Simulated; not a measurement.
GaP (zinc blende, F-43m), PBE (plane waves, PAW), all energies at zero smearing, with the estimated change up to a 700 eV cutoff added, with one set of potentials and settings (totals compare only within such a set). Cell of 2 atoms (1 P, 1 Ga): -4539.561 eV.

| element | reference phase | E (eV/atom) |
|---|---|---|
| P | Cmce, 4 atoms in the cell | -755.6743 |
| Ga | Cmce, 4 atoms in the cell | -3783.0209 |

Formation energy per atom, worked out: (-4539.561 − 1×(-755.6743) − 1×(-3783.0209))/2 = -0.433 eV/atom (-42 kJ per mol of atoms), at 0 K, without zero-point energy or fitted corrections.

Measured, for comparison: ΔH_f (eV/atom) -0.53 [room temperature; 298 K; sources disagree; as given in Amanda Wang, Ryan Kingsbury, Matthew McDermott et al., Scientific Reports (2021), doi:10.1038/s41598-021-94550-5] against -0.43. The calculation is for a static lattice.

Symmetry was held in the PBE relaxation. The references are the lowest solids computed at this level, not always the standard phases. Spin–orbit coupling is left out wherever it is not named.

Potentials: the later of the program's two PAW sets.
